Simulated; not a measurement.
# SiN2H (quartet): correlated methods under varied settings at a displaced geometry (v1)

What do other methods and options give for SiN2H (quartet) at this geometry, and how long do they take?

Program: an electronic-structure code, Gaussian basis. Level of theory: the settings change from run to run. These are calculated values, not measurements.

22 further runs of the same task are left out: 12 that didn't finish, 10 set aside as unsound or not needed. Runs told in other sessions of the task aren't counted.

## (1) What is computed

The geometry is a PBE0/def2-TZVP stationary point (not a proven minimum) with its atoms shifted at random (size 0.040 Å).

4 atoms, charge 0, spin multiplicity 4.

Atoms are counted from 1 here; the program's logs count them from 0.

Bond lengths: N1–Si2 1.700 Å, Si2–N3 1.709 Å, Si2–H4 1.477 Å. Angles: N1–Si2–N3 127.1°, N1–Si2–H4 117.8°, N3–Si2–H4 115.1°.

## (2) HF (UHF)/cc-pVDZ

Input file in.yaml:

```yaml
crystal:
  periodic: [false, false, false]
  atoms:
    - {symbol: N, position_ang: [-0.010168, -0.434284, 1.518013]}
    - {symbol: Si, position_ang: [-0.011001, 0.346242, 0.007942]}
    - {symbol: N, position_ang: [0.036963, -0.391117, -1.533589]}
    - {symbol: H, position_ang: [-0.065814, 1.822274, -0.004868]}
basis:
  gaussian: {orbitals: cc-pVDZ, fitting: {mean_field: def2-universal-jkfit}}
magnetization: {spin_polarized: true, initial_magnetization: 3}
hamiltonian: {xc: hf}
scf: {lower_state_search: light}
output: {orbitals: {seedname: orbitals}}
```

Command:

```
> dft run in.yaml --threads 1 --pin off --events-out ev --progress --plain --max-ram 2393MiB
```

What it wrote:

```text
Functional definition: HF
  name "HF"
  cite "Fock, Z. Phys. 61, 126 (1930) doi:10.1007/BF01340294"
  parent pbe
  exchange = exact_x
  correlation = 0
300 factors; integrals over basis functions are off by at most 3.7e-1 eV
mean field evaluation 1: about -10833.5775 eV, gradient 1.7e1 eV
mean field evaluation 2: about -10836.5032 eV, gradient 9.9e0 eV
mean field evaluation 4: about -10837.8253 eV, gradient 1.6e0 eV
mean field evaluation 8: about -10837.9131 eV, gradient 2.7e-3 eV
mean field evaluation 16: about -10835.7788 eV, gradient 8.2e-1 eV
mean field evaluation 32: about -10832.3633 eV, gradient 7.7e0 eV
mean field -10837.91306616 eV, -398.2859589802 hartree, gradient 1.4e-5 eV, S^2 4.245656; 0 other end points of the search recorded, 0 dependent functions left out
reference -10837.91306616 eV, -398.2859589802 hartree; 16, 13 occupied and 35, 38 virtual orbitals, 300 factors
Total energy: -10837.91306616 eV, -398.2859589802 hartree
```

It took 0.48 s on 1 thread of AMD EPYC 7B13, shared host.

From the report: ⟨S²⟩ of the determinant 4.246 (pure quartet: 3.75).

## (3) MRCISD+Q(3,7)/STO-3G

Input file in.yaml:

```yaml
crystal:
  periodic: [false, false, false]
  atoms:
    - {symbol: N, position_ang: [-0.010168, -0.434284, 1.518013]}
    - {symbol: Si, position_ang: [-0.011001, 0.346242, 0.007942]}
    - {symbol: N, position_ang: [0.036963, -0.391117, -1.533589]}
    - {symbol: H, position_ang: [-0.065814, 1.822274, -0.004868]}
basis:
  gaussian: {orbitals: STO-3G}
magnetization: {spin_polarized: false, initial_magnetization: 3}
correlation: {method: fic_mrcisd_q, electrons: outside_noble_gas, active_space: {window: {electrons: 3, orbitals: 7}}}
```

Same command.

What it wrote (excerpt; [...] marks lines left out):

```text
Functional definition: HF
  name "HF"
  cite "Fock, Z. Phys. 61, 126 (1930) doi:10.1007/BF01340294"
  parent pbe
[...]
238 factors; integrals over basis functions are off by at most 2.8e-5 eV
[...]
mean field -10707.75589237 eV, -393.5027710671 hartree, gradient 2.4e-6 eV, S^2 3.750000; 0 other end points of the search recorded, 0 dependent functions left out
reference -10707.75589237 eV, -393.5027710671 hartree; 16, 13 occupied and 4, 7 virtual orbitals, 238 factors
state -10707.77318241 eV, -393.5034064642 hartree
contracted CI cycle   1: correlation 0.00000000 eV, 0.0000000000 hartree, residual 1.19e1 eV
contracted CI cycle   2: correlation -3.57473960 eV, -0.1313692572 hartree, residual 3.73e0 eV
contracted CI cycle   3: correlation -4.06324483 eV, -0.1493214934 hartree, residual 1.68e0 eV
[...]
contracted CI cycle   6: correlation -4.20915812 eV, -0.1546837078 hartree, residual 1.36e-1 eV
contracted CI cycle   7: correlation -4.20977420 eV, -0.1547063485 hartree, residual 7.53e-2 eV
contracted CI cycle   8: correlation -4.20996127 eV, -0.1547132230 hartree, residual 3.31e-2 eV
contracted CI cycle   9: correlation -4.20999577 eV, -0.1547144909 hartree, residual 1.48e-2 eV
contracted CI cycle  10: correlation -4.21000251 eV, -0.1547147385 hartree, residual 6.46e-3 eV
contracted CI cycle  11: correlation -4.21000388 eV, -0.1547147888 hartree, residual 2.82e-3 eV
contracted CI cycle  12: correlation -4.21000415 eV, -0.1547147988 hartree, residual 1.44e-3 eV
contracted CI cycle  13: correlation -4.21000422 eV, -0.1547148013 hartree, residual 6.16e-4 eV
contracted CI cycle  14: correlation -4.21000423 eV, -0.1547148017 hartree, residual 2.35e-4 eV
state -10707.77318241 eV, -393.5034064642 hartree; corrected -10712.97198062 eV, -393.6944587747 hartree
Total energy: -10712.97198062 eV, -393.6944587747 hartree
```

Wall time 0.69 s (1 thread of AMD EPYC 7B13, shared host).

From the report: 35 determinants; active occupations 1.00, 1.00, 1.00, 0.00, 0.00, 0.00, 0.00.

## (4) HF (ROHF)/cc-pVDZ

Edit in.yaml of step 3 so:

```diff
@@ -8,4 +8,5 @@
 basis:
-  gaussian: {orbitals: STO-3G}
+  gaussian: {orbitals: cc-pVDZ, point_charges: [{charge: -1.00, position_ang: [4.564, 0.992, 0.940]}]}
 magnetization: {spin_polarized: false, initial_magnetization: 3}
-correlation: {method: fic_mrcisd_q, electrons: outside_noble_gas, active_space: {window: {electrons: 3, orbitals: 7}}}
+hamiltonian: {xc: hf}
+output: {orbitals: {seedname: orbitals}}
```

Launched as before.

What it wrote (excerpt; [...] marks lines left out):

```text
Functional definition: HF
  name "HF"
  cite "Fock, Z. Phys. 61, 126 (1930) doi:10.1007/BF01340294"
  parent pbe
[...]
499 factors; integrals over basis functions are off by at most 1.0e-3 eV
[...]
mean field -10836.92332516 eV, -398.2495866692 hartree, gradient 2.2e-5 eV, S^2 3.750000; 1 other end points of the search recorded, 0 dependent functions left out
reference -10836.92332516 eV, -398.2495866692 hartree; 16, 13 occupied and 35, 38 virtual orbitals, 499 factors
Total energy: -10836.92332516 eV, -398.2495866692 hartree
```

Run time: 1.3 s. Hardware: 1 thread of AMD EPYC 7B13, shared host.

## (5) NEVPT2(9,7)/6-31G

Input file in.yaml:

```yaml
crystal:
  periodic: [false, false, false]
  atoms:
    - {symbol: N, position_ang: [-0.010168, -0.434284, 1.518013]}
    - {symbol: Si, position_ang: [-0.011001, 0.346242, 0.007942]}
    - {symbol: N, position_ang: [0.036963, -0.391117, -1.533589]}
    - {symbol: H, position_ang: [-0.065814, 1.822274, -0.004868]}
basis:
  gaussian: {orbitals: 6-31G}
magnetization: {spin_polarized: false, initial_magnetization: 3}
correlation: {method: sc_nevpt2, electrons: all, active_space: {window: {electrons: 9, orbitals: 7}, states: [{multiplicity: 4, weights: [1, 1, 1]}, {multiplicity: 6, weights: [1]}]}}
accuracy: high
scf: {lower_state_search: off}
output: {forces: true}
```

Launched as before.

What it wrote (excerpt; [...] marks lines left out):

```text
Functional definition: HF
  name "HF"
  cite "Fock, Z. Phys. 61, 126 (1930) doi:10.1007/BF01340294"
  parent pbe
[...]
795 factors; integrals over basis functions are off by at most 3.9e-9 eV
[...]
mean field -10833.50003485 eV, -398.1237830707 hartree, gradient 1.5e-8 eV, S^2 3.750000; 0 other end points of the search recorded, 0 dependent functions left out
reference -10833.50003485 eV, -398.1237830707 hartree; 16, 13 occupied and 17, 20 virtual orbitals, 795 factors
state -10835.08534515 eV, -398.1820421496 hartree
state -10833.03081911 eV, -398.1065397104 hartree
state -10832.87431212 eV, -398.1007881846 hartree
state -10835.08534515 eV, -398.1820421496 hartree; corrected -10839.66896476 eV, -398.3504870635 hartree
state -10833.03081911 eV, -398.1065397104 hartree; corrected -10837.76881652 eV, -398.2806579036 hartree
state -10832.87431212 eV, -398.1007881846 hartree; corrected -10837.26008715 eV, -398.2619624439 hartree
state -10831.79285036 eV, -398.0610451979 hartree
state -10831.79285036 eV, -398.0610451979 hartree; corrected -10835.68933478 eV, -398.2042383592 hartree
[...]
Total energy: -10837.59680080 eV, -398.2743364426 hartree
Atom 0 at    -0.010168    -0.434284     1.518013 Å, force     0.004026    -1.713109     3.049455 eV/Å
Atom 1 at    -0.011001     0.346242     0.007942 Å, force    -0.084600     2.980790    -0.185983 eV/Å
Atom 2 at     0.036963    -0.391117    -1.533589 Å, force     0.095163    -1.585043    -2.918222 eV/Å
Atom 3 at    -0.065814     1.822274    -0.004868 Å, force    -0.014590     0.317362     0.054750 eV/Å
Dipole moment:    -0.014440     0.383924     0.016523 e Å
Checks for a lower state left out: stability, starts, cluster_reference, orbital_swaps, neighbouring_geometries, increment
```

Wall time 3.4 s (1 thread of AMD EPYC 7B13, shared host).

From the report: 245 determinants; active occupations (of the averaged states) 1.95, 1.79, 1.45, 1.21, 1.06, 1.05, 0.49.

## (6) BCCD(T) on UHF/cc-pVDZ

Input file in.yaml:

```yaml
crystal:
  periodic: [false, false, false]
  atoms:
    - {symbol: N, position_ang: [-0.010168, -0.434284, 1.518013]}
    - {symbol: Si, position_ang: [-0.011001, 0.346242, 0.007942]}
    - {symbol: N, position_ang: [0.036963, -0.391117, -1.533589]}
    - {symbol: H, position_ang: [-0.065814, 1.822274, -0.004868]}
basis:
  gaussian: {orbitals: cc-pVDZ}
magnetization: {spin_polarized: true, initial_magnetization: 3}
correlation: {method: bccd_t, electrons: outside_noble_gas}
output: {forces: true}
```

Same command.

What it wrote (excerpt; [...] marks lines left out):

```text
Functional definition: HF
  name "HF"
  cite "Fock, Z. Phys. 61, 126 (1930) doi:10.1007/BF01340294"
  parent pbe
[...]
499 factors; integrals over basis functions are off by at most 1.0e-3 eV
[...]
mean field -10837.91396494 eV, -398.2859920097 hartree, gradient 7.8e-6 eV, S^2 4.245655; 7 other end points of the search recorded, 0 dependent functions left out
determinant -10837.91396494 eV, -398.2859920097 hartree, with singles and doubles -10847.24608443 eV, -398.6289410753 hartree
determinant -10835.80922423 eV, -398.2086442152 hartree, with singles and doubles -10845.36888215 eV, -398.5599551638 hartree
determinant -10835.70737001 eV, -398.2049011417 hartree, with singles and doubles -10845.29826056 eV, -398.5573598684 hartree
determinant -10835.62298943 eV, -398.2018002124 hartree, with singles and doubles -10845.43730582 eV, -398.5624696875 hartree
7 core orbitals not correlated: weight in the atoms' cores, before any rotation towards them, 1.000 or more for the frozen orbitals, at most 0.000 for the correlated occupied ones
reference -10837.91396494 eV, -398.2859920097 hartree; 9, 6 occupied and 35, 38 virtual orbitals, 499 factors
second order -7.77952272 eV of doubles, -0.00000000 eV of singles
cycle   1  -9.26597567 eV  change    6.6e-2 eV  update   2.9e-2
[...]
cycle  21  -9.27181012 eV  change   -2.4e-7 eV  update   7.6e-7
perturbative correction -0.42169157 eV, -0.0154968793 hartree
[...]
Total energy: -10847.60746663 eV, -398.6422216263 hartree
Atom 0 at    -0.010168    -0.434284     1.518013 Å, force     0.004713    -0.506379     0.901801 eV/Å
Atom 1 at    -0.011001     0.346242     0.007942 Å, force    -0.030550     0.776745    -0.138006 eV/Å
Atom 2 at     0.036963    -0.391117    -1.533589 Å, force     0.030617    -0.464175    -0.804041 eV/Å
Atom 3 at    -0.065814     1.822274    -0.004868 Å, force    -0.004780     0.193810     0.040245 eV/Å
Dipole moment:    -0.010671     0.347667    -0.001979 e Å
```

Wall time 14 s (1 thread of AMD EPYC 7B13, shared host); peak memory 0.27 GiB.

From the report: ⟨S²⟩ of the determinant 4.246 (pure quartet: 3.75); correlation -9.6935 eV; largest double amplitude 0.12.

## (7) CCSD(T) on ROHF/6-31G*

Edit in.yaml of step 6 so:

```diff
@@ -8,5 +8,5 @@
 basis:
-  gaussian: {orbitals: cc-pVDZ}
-magnetization: {spin_polarized: true, initial_magnetization: 3}
-correlation: {method: bccd_t, electrons: outside_noble_gas}
-output: {forces: true}
+  gaussian: {orbitals: "6-31G*"}
+magnetization: {spin_polarized: false, initial_magnetization: 3}
+correlation: {method: ccsd_t, electrons: all}
+scf: {lower_state_search: off}
```

Same command.

What it wrote (excerpt; [...] marks lines left out):

```text
Functional definition: HF
  name "HF"
  cite "Fock, Z. Phys. 61, 126 (1930) doi:10.1007/BF01340294"
  parent pbe
[...]
469 factors; integrals over basis functions are off by at most 9.8e-4 eV
[...]
mean field -10836.17228958 eV, -398.2219866205 hartree, gradient 3.5e-6 eV, S^2 3.750000; 0 other end points of the search recorded, 0 dependent functions left out
reference -10836.17228958 eV, -398.2219866205 hartree; 16, 13 occupied and 35, 38 virtual orbitals, 469 factors
second order -9.14133884 eV of doubles, -0.19949690 eV of singles
cycle   1  -9.85760932 eV  change   -5.1e-1 eV  update   1.3e-1
[...]
cycle  18  -10.66031699 eV  change    5.2e-6 eV  update   2.2e-5
perturbative correction -0.43989136 eV, -0.0161657093 hartree
Total energy: -10847.27249792 eV, -398.6299117532 hartree
Checks for a lower state left out: stability, starts, cluster_reference, orbital_swaps, neighbouring_geometries, increment
```

Run time: 7.5 s. Hardware: 1 thread of AMD EPYC 7B13, shared host.

From the report: correlation -11.1002 eV; T1 0.060; largest double amplitude 0.14.

## (8) The runs in one table

```
                                     level         correlated  functions  energy (eV)    time
                          HF (UHF)/cc-pVDZ                            51  -10837.9131  0.48 s
                      MRCISD+Q(3,7)/STO-3G  outside noble gas         20  -10712.9720  0.69 s
 HF (ROHF)/cc-pVDZ (beside a point charge)                            51  -10836.9233   1.3 s
NEVPT2(9,7)/6-31G (mean of several states)                all         33  -10837.5968   3.4 s
                    BCCD(T) on UHF/cc-pVDZ  outside noble gas         51  -10847.6075    14 s
                    CCSD(T) on ROHF/6-31G*                all         51  -10847.2725   7.5 s
```

## (9) Outcome

| quantity | value |
| --- | --- |
| runs | 6 |
| quickest | HF (UHF)/cc-pVDZ, 0.48 s |
| slowest | BCCD(T) on UHF/cc-pVDZ, 14 s |

In words: Total energies in different bases, with other cores or another treatment of relativity can't be set against each other. BCCD(T) on UHF/cc-pVDZ took 28 times as long as HF (UHF)/cc-pVDZ; the jobs differ in more than the method.
